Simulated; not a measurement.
**BH₄ (doublet): correlated methods under varied settings at distance B1–H5 = 0.997 Å**

What do other methods and options give for BH₄ (doublet) at this geometry, and how long do they take?

Computed with an electronic-structure code, Gaussian basis. Level: the settings change from run to run.

21 further runs of the same task are left out: 13 that didn't finish, 8 set aside as unsound or not needed.

## 1. The system

The geometry derives from a PBE0/def2-TZVP stationary point (not a proven minimum). One bond is set to the value named and the two fragments are kept rigid.

5 atoms, charge 0, spin multiplicity 2.

Atoms are counted from 1 here; the program's logs count them from 0.

Bond lengths: B1–H2 1.220 Å, B1–H3 1.220 Å, B1–H4 1.220 Å, B1–H5 0.997 Å. Angles: H2–B1–H3 96.8°, H2–B1–H4 96.8°, H2–B1–H5 139.9°, H3–B1–H4 139.9°, H3–B1–H5 96.8°, H4–B1–H5 96.8°.

## 2. CCSD/6-31G

Contents of in.yaml:

```yaml
crystal:
  periodic: [false, false, false]
  atoms:
    - {symbol: B, position_ang: [0.005251, -0.010110, -0.010014]}
    - {symbol: H, position_ang: [0.419936, 0.802385, 0.800639]}
    - {symbol: H, position_ang: [-0.419076, -0.817804, 0.800447]}
    - {symbol: H, position_ang: [-0.407561, 0.798536, -0.825457]}
    - {symbol: H, position_ang: [0.350385, -0.674676, -0.668226]}
basis:
  gaussian: {orbitals: 6-31G, point_charges: [{charge: -1.00, position_ang: [3.219, -0.176, -0.737]}]}
magnetization: {spin_polarized: false, initial_magnetization: 1}
hamiltonian: {xc: {name: PBE}}
correlation: {method: ccsd, electrons: valence}
```

Run with:

```sh
> dft run in.yaml --threads 1 --pin off --events-out ev --progress --plain --max-ram 2393MiB
```

Standard output:

```text
Functional definition: PBE
  name "PBE"
  cite "Perdew, Burke & Ernzerhof, Phys. Rev. Lett. 77, 3865 (1996) doi:10.1103/PhysRevLett.77.3865"
  parent pbe
  parameter kappa = 0.804
  parameter beta = 0.06672455060314922
  exchange = pbe_x(kappa = kappa, mu = beta*pi^2/3)
  correlation = pbe_c(beta = beta)
254 factors; integrals over basis functions are off by at most 2.4e-4 eV
mean field evaluation 1: about -734.1583 eV, gradient 2.1e1 eV
mean field evaluation 2: about -734.1493 eV, gradient 2.1e1 eV
mean field evaluation 4: about -735.8635 eV, gradient 1.7e0 eV
mean field evaluation 8: about -735.8812 eV, gradient 1.6e-2 eV
mean field -735.88123830 eV, -27.0431367093 hartree, gradient 4.8e-6 eV, S^2 0.750000; 0 other end points of the search recorded, 0 dependent functions left out
mean field evaluation 16: about -729.6123 eV, gradient 7.3e0 eV
1 core orbitals not correlated: weight in the atoms' cores, before any rotation towards them, 1.000 or more for the frozen orbitals, at most 0.000 for the correlated occupied ones
reference -729.86779451 eV, -26.8221467259 hartree; 4, 3 occupied and 12, 13 virtual orbitals, 254 factors
second order -1.92146519 eV of doubles, -0.08900471 eV of singles
cycle   1  -2.42706922 eV  change   -4.2e-1 eV  update   4.7e-2
cycle   2  -2.58888914 eV  change   -1.6e-1 eV  update   1.7e-2
cycle   3  -2.59574204 eV  change   -6.9e-3 eV  update   3.6e-3
cycle   4  -2.59643882 eV  change   -7.0e-4 eV  update   8.5e-4
cycle   5  -2.59614234 eV  change    3.0e-4 eV  update   2.9e-4
cycle   6  -2.59622620 eV  change   -8.4e-5 eV  update   1.6e-4
cycle   7  -2.59624065 eV  change   -1.4e-5 eV  update   7.5e-5
cycle   8  -2.59621519 eV  change    2.5e-5 eV  update   2.7e-5
cycle   9  -2.59622859 eV  change   -1.3e-5 eV  update   1.0e-5
cycle  10  -2.59622206 eV  change    6.5e-6 eV  update   2.6e-6
Total energy: -732.46401656 eV, -26.9175561267 hartree
```

It took 0.39 s on 1 thread of Arm Neoverse V2, shared host.

From the report: correlation -2.5962 eV; T1 0.017; largest double amplitude 0.06. The orbitals are Kohn-Sham ones, so correlation energy and T1 don't compare with those on Hartree-Fock orbitals.

## 3. CASSCF(3,9)/6-31G

in.yaml: that of step 2 with these lines changed.

```diff
@@ -9,5 +9,5 @@
 basis:
-  gaussian: {orbitals: 6-31G, point_charges: [{charge: -1.00, position_ang: [3.219, -0.176, -0.737]}]}
+  gaussian: {orbitals: 6-31G}
 magnetization: {spin_polarized: false, initial_magnetization: 1}
-hamiltonian: {xc: {name: PBE}}
-correlation: {method: ccsd, electrons: valence}
+correlation: {active_space: {window: {electrons: 3, orbitals: 9}, states: [{multiplicity: 2, weights: [1, 1, 1, 1]}, {multiplicity: 4, weights: [1]}], root: 3}}
+output: {forces: true}
```

Same command.

Standard output:

```text
Functional definition: HF
  name "HF"
  cite "Fock, Z. Phys. 61, 126 (1930) doi:10.1007/BF01340294"
  parent pbe
  exchange = exact_x
  correlation = 0
393 factors; integrals over basis functions are off by at most 6.9e-8 eV
mean field evaluation 1: about -729.4884 eV, gradient 9.8e0 eV
mean field evaluation 2: about -729.4895 eV, gradient 9.8e0 eV
mean field evaluation 4: about -729.8346 eV, gradient 2.9e-1 eV
mean field evaluation 8: about -729.8351 eV, gradient 2.2e-6 eV
mean field -729.83513695 eV, -26.8209465827 hartree, gradient 4.6e-6 eV, S^2 0.750000; 0 other end points of the search recorded, 0 dependent functions left out
reference -729.83513695 eV, -26.8209465827 hartree; 5, 4 occupied and 12, 13 virtual orbitals, 393 factors
state -730.56712568 eV, -26.8478466724 hartree
state -727.37597922 eV, -26.7305742031 hartree
state -722.79087869 eV, -26.5620748667 hartree
state -719.71339208 eV, -26.4489793197 hartree
state -721.92708201 eV, -26.5303309242 hartree
the calculation of the forces begins
Total energy: -719.71339208 eV, -26.4489793197 hartree
Atom 0 at     0.005251    -0.010110    -0.010014 Å, force     4.340416     5.585962     5.583843 eV/Å
Atom 1 at     0.419936     0.802385     0.800639 Å, force    -1.840296     0.244222     0.229752 eV/Å
Atom 2 at    -0.419076    -0.817804     0.800447 Å, force    -1.746883    -3.592651     3.877972 eV/Å
Atom 3 at    -0.407561     0.798536    -0.825457 Å, force    -1.693725     3.868893    -3.627722 eV/Å
Atom 4 at     0.350385    -0.674676    -0.668226 Å, force     0.940489    -6.106426    -6.063845 eV/Å
Dipole moment:    -0.066833    -0.008054    -0.008480 e Å
```

Wall time 2.8 s (1 thread of Arm Neoverse V2, shared host).

From the report: 324 determinants; active occupations (of the averaged states) 1.44, 0.93, 0.51, 0.10, 0.00, 0.00, 0.00, 0.00, 0.00.

## 4. CCSDT/6-31++G**

in.yaml: that of step 3 with these lines changed.

```diff
@@ -9,5 +9,5 @@
 basis:
-  gaussian: {orbitals: 6-31G}
+  gaussian: {orbitals: "6-31++G**"}
 magnetization: {spin_polarized: false, initial_magnetization: 1}
-correlation: {active_space: {window: {electrons: 3, orbitals: 9}, states: [{multiplicity: 2, weights: [1, 1, 1, 1]}, {multiplicity: 4, weights: [1]}], root: 3}}
-output: {forces: true}
+hamiltonian: {xc: {name: PBE0}}
+correlation: {method: ccsdt, electrons: outside_noble_gas}
```

Same command.

Standard output:

```text
Functional definition: PBE0
  name "PBE0"
  cite "Adamo & Barone, J. Chem. Phys. 110, 6158 (1999) doi:10.1063/1.478522"
  cite "Perdew, Burke & Ernzerhof, Phys. Rev. Lett. 77, 3865 (1996) doi:10.1103/PhysRevLett.77.3865"
  parent pbe
  parameter a = 0.25
  parameter kappa = 0.804
  parameter beta = 0.06672455060314922
  exchange = (1 - a)*pbe_x(kappa = kappa, mu = beta*pi^2/3) + a*exact_x
  correlation = pbe_c(beta = beta)
737 factors; integrals over basis functions are off by at most 2.4e-7 eV
mean field evaluation 1: about -734.0028 eV, gradient 2.6e1 eV
mean field evaluation 2: about -734.0027 eV, gradient 2.6e1 eV
mean field evaluation 4: about -736.3167 eV, gradient 8.8e-1 eV
mean field evaluation 8: about -736.3202 eV, gradient 8.8e-3 eV
mean field -736.32021150 eV, -27.0592686767 hartree, gradient 4.8e-6 eV, S^2 0.750000; 0 other end points of the search recorded, 0 dependent functions left out
mean field evaluation 16: about -729.7235 eV, gradient 1.0e1 eV
1 core orbitals not correlated: weight in the atoms' cores, before any rotation towards them, 1.000 or more for the frozen orbitals, at most 0.000 for the correlated occupied ones
reference -730.23500660 eV, -26.8356415214 hartree; 4, 3 occupied and 38, 39 virtual orbitals, 737 factors
second order -3.33839338 eV of doubles, -0.11671135 eV of singles
cycle   1  -3.90237819 eV  change   -4.5e-1 eV  update   4.9e-2
cycle   2  -4.14180470 eV  change   -2.4e-1 eV  update   2.0e-2
cycle   3  -4.15429527 eV  change   -1.2e-2 eV  update   5.3e-3
cycle   4  -4.15573966 eV  change   -1.4e-3 eV  update   2.3e-3
cycle   5  -4.15548982 eV  change    2.5e-4 eV  update   7.2e-4
cycle   6  -4.15549991 eV  change   -1.0e-5 eV  update   3.1e-4
cycle   7  -4.15559272 eV  change   -9.3e-5 eV  update   1.4e-4
cycle   8  -4.15558577 eV  change    6.9e-6 eV  update   7.0e-5
cycle   9  -4.15555197 eV  change    3.4e-5 eV  update   3.7e-5
cycle  10  -4.15555134 eV  change    6.3e-7 eV  update   1.6e-5
cycle  11  -4.15556364 eV  change   -1.2e-5 eV  update   6.7e-6
cycle  12  -4.15556414 eV  change   -4.9e-7 eV  update   2.4e-6
cycle  13  -4.15556242 eV  change    1.7e-6 eV  update   9.4e-7
cycle  14  -4.15556110 eV  change    1.3e-6 eV  update   3.4e-7
cycle  15  -4.15556086 eV  change    2.4e-7 eV  update   1.2e-7
Total energy: -734.39056746 eV, -26.9883555664 hartree
```

It took 5.5 s on 1 thread of Arm Neoverse V2, shared host.

From the report: correlation -4.1556 eV; T1 0.015; largest double amplitude 0.05. The orbitals are Kohn-Sham ones, so correlation energy and T1 don't compare with those on Hartree-Fock orbitals.

## 5. CCSDT(Q)/B on ROHF/6-31G*

in.yaml: that of step 4 with these lines changed.

```diff
@@ -9,5 +9,5 @@
 basis:
-  gaussian: {orbitals: "6-31++G**"}
+  gaussian: {orbitals: "6-31G*"}
 magnetization: {spin_polarized: false, initial_magnetization: 1}
-hamiltonian: {xc: {name: PBE0}}
-correlation: {method: ccsdt, electrons: outside_noble_gas}
+correlation: {method: ccsdt_q_b, electrons: valence, diis_vectors: 2}
+output: {forces: true}
```

Launched as before.

Standard output:

```text
Functional definition: HF
  name "HF"
  cite "Fock, Z. Phys. 61, 126 (1930) doi:10.1007/BF01340294"
  parent pbe
  exchange = exact_x
  correlation = 0
447 factors; integrals over basis functions are off by at most 1.6e-7 eV
mean field evaluation 1: about -729.7638 eV, gradient 1.1e1 eV
mean field evaluation 2: about -729.7655 eV, gradient 1.1e1 eV
mean field evaluation 4: about -730.1564 eV, gradient 3.6e-1 eV
mean field evaluation 8: about -730.1572 eV, gradient 7.7e-4 eV
mean field evaluation 16: about -730.1572 eV, gradient 1.4e-6 eV
mean field evaluation 32: about -726.7932 eV, gradient 5.5e-4 eV
mean field -730.15716171 eV, -26.8327807746 hartree, gradient 1.4e-6 eV, S^2 0.750000; 1 other end points of the search recorded, 0 dependent functions left out
determinant -730.15716171 eV, -26.8327807746 hartree, with singles and doubles -733.49289506 eV, -26.9553667141 hartree
determinant -726.79317843 eV, -26.7091566692 hartree, with singles and doubles -730.40118201 eV, -26.8417483550 hartree
1 core orbitals not correlated: weight in the atoms' cores, before any rotation towards them, 1.000 or more for the frozen orbitals, at most 0.000 for the correlated occupied ones
reference -730.15716171 eV, -26.8327807746 hartree; 4, 3 occupied and 18, 19 virtual orbitals, 447 factors
second order -2.63810209 eV of doubles, -0.06498387 eV of singles
cycle   1  -3.15987063 eV  change   -4.5e-1 eV  update   5.3e-2
cycle   2  -3.39220183 eV  change   -2.3e-1 eV  update   2.1e-2
cycle   3  -3.41440303 eV  change   -2.2e-2 eV  update   7.0e-3
cycle   4  -3.41767332 eV  change   -3.3e-3 eV  update   3.2e-3
cycle   5  -3.41571911 eV  change    2.0e-3 eV  update   1.2e-3
cycle   6  -3.41556483 eV  change    1.5e-4 eV  update   5.1e-4
cycle   7  -3.41520573 eV  change    3.6e-4 eV  update   2.7e-4
cycle   8  -3.41530823 eV  change   -1.0e-4 eV  update   1.4e-4
cycle   9  -3.41533661 eV  change   -2.8e-5 eV  update   7.2e-5
cycle  10  -3.41536734 eV  change   -3.1e-5 eV  update   2.5e-5
cycle  11  -3.41535614 eV  change    1.1e-5 eV  update   1.1e-5
cycle  12  -3.41535659 eV  change   -4.5e-7 eV  update   4.3e-6
cycle  13  -3.41535493 eV  change    1.7e-6 eV  update   1.7e-6
cycle  14  -3.41535447 eV  change    4.6e-7 eV  update   1.2e-6
cycle  15  -3.41535396 eV  change    5.1e-7 eV  update   6.4e-7
perturbative correction -0.00149303 eV, -0.0000548679 hartree
the calculation of the forces begins
Total energy: -733.57400870 eV, -26.9583475854 hartree
Atom 0 at     0.005251    -0.010110    -0.010014 Å, force    -2.704811     5.379931     5.329129 eV/Å
Atom 1 at     0.419936     0.802385     0.800639 Å, force    -0.057352     0.059800     0.059043 eV/Å
Atom 2 at    -0.419076    -0.817804     0.800447 Å, force    -0.158420     0.071110     0.240960 eV/Å
Atom 3 at    -0.407561     0.798536    -0.825457 Å, force    -0.157200     0.242493     0.068563 eV/Å
Atom 4 at     0.350385    -0.674676    -0.668226 Å, force     3.077783    -5.753335    -5.697694 eV/Å
Dipole moment:    -0.003781     0.000702     0.000671 e Å
```

Wall time 9.5 s (1 thread of Arm Neoverse V2, shared host).

From the report: correlation -3.4168 eV; T1 0.017; largest double amplitude 0.06.

## 6. All runs side by side

```tsv
level	correlated	functions	energy (eV)	time
CCSD/6-31G (beside a point charge, on PBE orbitals)	valence	17	-732.4640	0.39 s
CASSCF(3,9)/6-31G (excited root 3 of an average)		17	-719.7134	2.8 s
CCSDT/6-31++G** (on PBE0 orbitals)	outside noble gas	43	-734.3906	5.5 s
CCSDT(Q)/B on ROHF/6-31G*	valence	23	-733.5740	9.5 s
```

## 7. What came out

| quantity | value |
| --- | --- |
| runs | 4 |
| quickest | CCSD/6-31G (beside a point charge, on PBE orbitals), 0.39 s |
| slowest | CCSDT(Q)/B on ROHF/6-31G*, 9.5 s |

In words: Total energies in different bases, with other cores or another treatment of relativity can't be set against each other. CCSDT(Q)/B on ROHF/6-31G* took 24 times as long as CCSD/6-31G (beside a point charge, on PBE orbitals); the jobs differ in more than the method.
